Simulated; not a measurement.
System: fcc Au. Method: LDA (PAW).

Run with plane-wave cutoff 520 eV, 28×28×28 k mesh, Fermi–Dirac smearing of a width set by the program, scalar-relativistic PAW data made under PBE.

Cell (relaxed at this level):

```yaml
crystal:
  lattice:
    - [0.00000, 2.02372, 2.02372]
    - [2.02372, 0.00000, 2.02372]
    - [2.02372, 2.02372, 0.00000]
  atoms:
    - { symbol: Au, position: [0.00000, 0.00000, 0.00000] }
```

Task: Predict the Young modulus, Voigt–Reuss–Hill bulk modulus, elastic constant C44, elastic constant C11 and elastic constant C12.

Result: 
* **Young modulus**: 80.4 GPa
* **Voigt–Reuss–Hill bulk modulus**: 194 GPa
* **elastic constant C44**: 40.9 GPa
* **elastic constant C11**: 216 GPa
* **elastic constant C12**: 184 GPa

Measured, for comparison: elastic constant C44 45.4 GPa, elastic constant C11 202 GPa, elastic constant C12 170 GPa (0 K, extrapolated to 0 K; zero-point effects included; as tabulated in Malica and Corso (2021), arXiv:2109.00459). Computed (rounded) less measured: elastic constant C44 -10 %, elastic constant C11 +7 %, elastic constant C12 +8 %.

Elastic constants are with the ions relaxed.

Spin–orbit coupling is not included; it can shift volumes and moduli of such heavy elements.

Static lattice: no zero-point or thermal effects.

The program is a code for electronic structure.
